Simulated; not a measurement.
**SiH2 (triplet): one geometry, many settings at distance H1–H2 along a hydrogen transfer = 0.929 Å**

Aim: run SiH2 (triplet) at one geometry under a spread of methods and options, and see what each costs and gives.

Method: the settings change from run to run; program: unnamed code, Gaussian basis.

8 further runs of the same task are left out: 7 that didn't finish, 1 set aside as unsound or not needed.

## 1. What is computed

The geometry derives from fragments relaxed apart (PBE0/def2-TZVP) and kept rigid, so it is no stationary point. A hydrogen atom is moved between rigid fragments.

3 atoms, charge 0, spin multiplicity 3.

Atoms are counted from 1 here; the program's logs count them from 0.

Bond lengths: H2–Si3 1.578 Å.

## 2. CCSDT on ROHF/cc-pVDZ

The input, in.yaml:

```yaml
crystal:
  periodic: [false, false, false]
  atoms:
    - {symbol: H, position_ang: [0.000000, 0.000000, -1.145333]}
    - {symbol: H, position_ang: [0.000000, 0.000000, -0.216333]}
    - {symbol: Si, position_ang: [0.000000, 0.000000, 1.361667]}
basis:
  gaussian: {orbitals: cc-pVDZ}
magnetization: {spin_polarized: false, initial_magnetization: 2}
correlation: {method: ccsdt, electrons: outside_noble_gas}
scf: {lower_state_search: full}
```

The run is started by

```
> dft run in.yaml --threads 1 --pin off --events-out ev --progress --plain --max-ram 2393MiB
```

Log:

```text
Functional definition: HF
  name "HF"
  cite "Fock, Z. Phys. 61, 126 (1930) doi:10.1007/BF01340294"
  parent pbe
  exchange = exact_x
  correlation = 0
482 factors; integrals over basis functions are off by at most 2.3e-7 eV
mean field evaluation 1: about -7888.8020 eV, gradient 7.6e0 eV
mean field evaluation 2: about -7888.8025 eV, gradient 7.6e0 eV
mean field evaluation 4: about -7889.2275 eV, gradient 4.1e-1 eV
mean field evaluation 8: about -7889.2285 eV, gradient 6.2e-5 eV
mean field evaluation 16: about -7888.1556 eV, gradient 7.1e0 eV
mean field evaluation 32: about -7888.8594 eV, gradient 2.4e0 eV
mean field evaluation 64: about -7888.6827 eV, gradient 6.6e-3 eV
mean field evaluation 96: about -7888.6777 eV, gradient 2.7e-1 eV
mean field evaluation 128: about -7888.6800 eV, gradient 2.2e-1 eV
mean field -7889.22851678 eV, -289.9238004807 hartree, gradient 2.8e-7 eV, S^2 2.000000; 11 other end points of the search recorded, 0 dependent functions left out
mean field evaluation 160: about -7888.8465 eV, gradient 6.3e0 eV
mean field evaluation 192: about -7889.3639 eV, gradient 2.0e-1 eV
determinant -7889.22851678 eV, -289.9238004807 hartree, with singles and doubles -7892.38630968 eV, -290.0398472292 hartree
determinant -7888.68271132 eV, -289.9037424999 hartree, with singles and doubles -7891.84391780 eV, -290.0199146954 hartree
determinant -7889.22851678 eV, -289.9238004807 hartree, with singles and doubles -7892.38575921 eV, -290.0398269996 hartree
determinant -7888.68271132 eV, -289.9037424999 hartree, with singles and doubles -7891.84378315 eV, -290.0199097470 hartree
5 core orbitals not correlated: weight in the atoms' cores, before any rotation towards them, 1.000 or more for the frozen orbitals, at most 0.000 for the correlated occupied ones
reference -7889.22851678 eV, -289.9238004807 hartree; 4, 2 occupied and 19, 21 virtual orbitals, 482 factors
second order -2.31703191 eV of doubles, -0.07697542 eV of singles
cycle   1  -2.92306332 eV  change   -5.3e-1 eV  update   6.9e-2
cycle   2  -3.21314786 eV  change   -2.9e-1 eV  update   3.1e-2
cycle   3  -3.23697020 eV  change   -2.4e-2 eV  update   1.1e-2
cycle   4  -3.24723423 eV  change   -1.0e-2 eV  update   5.7e-3
cycle   5  -3.24677725 eV  change    4.6e-4 eV  update   2.5e-3
cycle   6  -3.24582823 eV  change    9.5e-4 eV  update   1.1e-3
cycle   7  -3.24690725 eV  change   -1.1e-3 eV  update   7.3e-4
cycle   8  -3.24723485 eV  change   -3.3e-4 eV  update   4.3e-4
cycle   9  -3.24685279 eV  change    3.8e-4 eV  update   2.3e-4
cycle  10  -3.24690606 eV  change   -5.3e-5 eV  update   1.1e-4
cycle  11  -3.24698729 eV  change   -8.1e-5 eV  update   4.6e-5
cycle  12  -3.24698611 eV  change    1.2e-6 eV  update   1.6e-5
cycle  13  -3.24696933 eV  change    1.7e-5 eV  update   7.0e-6
cycle  14  -3.24696608 eV  change    3.2e-6 eV  update   2.7e-6
cycle  15  -3.24696694 eV  change   -8.6e-7 eV  update   1.2e-6
cycle  16  -3.24696807 eV  change   -1.1e-6 eV  update   5.5e-7
cycle  17  -3.24696827 eV  change   -2.0e-7 eV  update   2.6e-7
Total energy: -7892.47548506 eV, -290.0431243639 hartree
```

Wall time 1.7 s (1 thread of Arm Neoverse V2, shared host).

From the report: correlation -3.2470 eV; T1 0.027; largest double amplitude 0.13.

## 3. NEVPT4(SD)(4,8)/def2-mTZVP

The input, in.yaml:

```yaml
crystal:
  periodic: [false, false, false]
  atoms:
    - {symbol: H, position_ang: [0.000000, 0.000000, -1.145333]}
    - {symbol: H, position_ang: [0.000000, 0.000000, -0.216333]}
    - {symbol: Si, position_ang: [0.000000, 0.000000, 1.361667]}
basis:
  gaussian: {orbitals: def2-mTZVP}
magnetization: {spin_polarized: false, initial_magnetization: 2}
hamiltonian: {pseudopotentials: {relativity: none}}
correlation: {method: fic_nevpt4_sd, electrons: valence, active_space: {window: {electrons: 4, orbitals: 8}}}
```

The command is unchanged.

Log:

```text
Functional definition: HF
  name "HF"
  cite "Fock, Z. Phys. 61, 126 (1930) doi:10.1007/BF01340294"
  parent pbe
  exchange = exact_x
  correlation = 0
255 factors; integrals over basis functions are off by at most 7.6e-4 eV
mean field evaluation 1: about -7888.6737 eV, gradient 7.9e0 eV
mean field evaluation 2: about -7888.6732 eV, gradient 7.9e0 eV
mean field evaluation 4: about -7889.1898 eV, gradient 4.6e-1 eV
mean field evaluation 8: about -7889.1914 eV, gradient 8.1e-5 eV
mean field evaluation 16: about -7888.6628 eV, gradient 2.3e-5 eV
mean field -7889.19136322 eV, -289.9224351123 hartree, gradient 1.2e-6 eV, S^2 2.000000; 6 other end points of the search recorded, 0 dependent functions left out
reference -7889.19136322 eV, -289.9224351123 hartree; 9, 7 occupied and 19, 21 virtual orbitals, 255 factors
state -7890.22654739 eV, -289.9604774288 hartree
state -7890.22654739 eV, -289.9604774288 hartree; corrected -7891.71327701 eV, -290.0151137347 hartree
state -7890.08533118 eV, -289.9552878291 hartree
state -7890.08533118 eV, -289.9552878291 hartree; corrected -7891.71546709 eV, -290.0151942186 hartree
state -7890.08533118 eV, -289.9552878291 hartree; corrected -7891.71546709 eV, -290.0151942186 hartree
WARN: the results are in doubt because another end's mean lies 0.141 eV lower, and its corrected mean 0.002 eV higher
Total energy: -7891.71546709 eV, -290.0151942186 hartree
In doubt: another end's mean lies 0.141 eV lower, and its corrected mean 0.002 eV higher
```

It took 4.6 s on 1 thread of Arm Neoverse V2, shared host.

From the report: 192 determinants; active occupations 1.95, 1.00, 1.00, 0.05, 0.00, 0.00, 0.00, 0.00. The program marks this result as in doubt; its last lines say why.

## 4. CCSD(T) on ROHF/cc-pVTZ-DK

The input, in.yaml:

```yaml
crystal:
  periodic: [false, false, false]
  atoms:
    - {symbol: H, position_ang: [0.000000, 0.000000, -1.145333]}
    - {symbol: H, position_ang: [0.000000, 0.000000, -0.216333]}
    - {symbol: Si, position_ang: [0.000000, 0.000000, 1.361667]}
basis:
  gaussian: {orbitals: cc-pVTZ-DK}
magnetization: {spin_polarized: false, initial_magnetization: 2}
correlation: {method: ccsd_t, electrons: outside_noble_gas}
accuracy: high
```

Launched as before.

Log:

```text
Functional definition: HF
  name "HF"
  cite "Fock, Z. Phys. 61, 126 (1930) doi:10.1007/BF01340294"
  parent pbe
  exchange = exact_x
  correlation = 0
831 factors; integrals over basis functions are off by at most 3.3e-9 eV
mean field evaluation 1: about -7905.4257 eV, gradient 7.4e0 eV
mean field evaluation 2: about -7905.4264 eV, gradient 7.4e0 eV
mean field evaluation 4: about -7905.8807 eV, gradient 5.2e-1 eV
mean field evaluation 8: about -7905.8821 eV, gradient 2.3e-4 eV
mean field evaluation 16: about -7905.8806 eV, gradient 5.2e-1 eV
mean field evaluation 32: about -7905.3588 eV, gradient 6.0e-1 eV
mean field evaluation 64: about -7905.3493 eV, gradient 3.0e-1 eV
mean field evaluation 96: about -7905.3530 eV, gradient 2.6e-2 eV
mean field evaluation 128: about -7905.3530 eV, gradient 1.8e-8 eV
mean field -7905.88210775 eV, -290.5358086603 hartree, gradient 1.5e-8 eV, S^2 2.000000; 7 other end points of the search recorded, 0 dependent functions left out
mean field evaluation 160: about -7905.6469 eV, gradient 4.9e-1 eV
determinant -7905.88210775 eV, -290.5358086603 hartree, with singles and doubles -7909.59648037 eV, -290.6723093367 hartree
determinant -7905.35300669 eV, -290.5163645551 hartree, with singles and doubles -7909.07898925 eV, -290.6532918886 hartree
determinant -7905.88210775 eV, -290.5358086603 hartree, with singles and doubles -7909.50543053 eV, -290.6689633166 hartree
determinant -7905.35300669 eV, -290.5163645551 hartree, with singles and doubles -7908.98662985 eV, -290.6498977432 hartree
5 core orbitals not correlated: weight in the atoms' cores, before any rotation towards them, 1.000 or more for the frozen orbitals, at most 0.000 for the correlated occupied ones
reference -7905.88210775 eV, -290.5358086603 hartree; 4, 2 occupied and 53, 55 virtual orbitals, 831 factors
second order -2.84552639 eV of doubles, -0.07954002 eV of singles
cycle   1  -3.62332100 eV  change    1.8e-6 eV  update   3.4e-6
cycle   2  -3.62332077 eV  change    2.3e-7 eV  update   2.3e-6
cycle   3  -3.62332070 eV  change    6.7e-8 eV  update   1.0e-6
cycle   4  -3.62332089 eV  change   -1.9e-7 eV  update   5.0e-7
cycle   5  -3.62332083 eV  change    6.3e-8 eV  update   2.0e-7
cycle   6  -3.62332088 eV  change   -5.2e-8 eV  update   9.6e-8
cycle   7  -3.62332086 eV  change    2.0e-8 eV  update   4.8e-8
cycle   8  -3.62332086 eV  change   -2.0e-9 eV  update   2.9e-8
cycle   9  -3.62332077 eV  change    9.3e-8 eV  update   9.9e-8
cycle  10  -3.62332071 eV  change    5.7e-8 eV  update   4.6e-8
cycle  11  -3.62332068 eV  change    3.5e-8 eV  update   1.8e-8
cycle  12  -3.62332067 eV  change    6.7e-9 eV  update   6.8e-9
cycle  13  -3.62332067 eV  change   5.1e-10 eV  update   2.2e-9
cycle  14  -3.62332067 eV  change  -5.5e-10 eV  update  7.8e-10
cycle  15  -3.62332067 eV  change  -1.3e-10 eV  update  3.3e-10
perturbative correction -0.12849843 eV, -0.0047222301 hartree
Total energy: -7909.63392685 eV, -290.6736854692 hartree
Relativity: scalar
```

It took 6.5 s on 1 thread of Arm Neoverse V2, shared host; peak memory 0.27 GiB.

From the report: correlation -3.7518 eV; T1 0.026; largest double amplitude 0.11.

## 5. The runs in one table

Where basis and cores are those of an earlier FCI/cc-pVDZ run (-7892.4786 eV), and the state is the same kind, the miss against it is given. † marks a result that the program doubts.

```
                       level         correlated  functions  energy (eV)  from FCI (meV)   time
       CCSDT on ROHF/cc-pVDZ  outside noble gas         28   -7892.4755             3.1  1.7 s
NEVPT4(SD)(4,8)/def2-mTZVP †            valence         28   -7891.7155                  4.6 s
  CCSD(T) on ROHF/cc-pVTZ-DK  outside noble gas         62   -7909.6339                  6.5 s
```

## 6. Outcome

```
quantity                              value
    runs                                  3
quickest       CCSDT on ROHF/cc-pVDZ, 1.7 s
 slowest  CCSD(T) on ROHF/cc-pVTZ-DK, 6.5 s
```

What this shows: Total energies in different bases, with other cores or another treatment of relativity can't be set against each other. CCSD(T) on ROHF/cc-pVTZ-DK took 4 times as long as CCSDT on ROHF/cc-pVDZ; the jobs differ in more than the method.
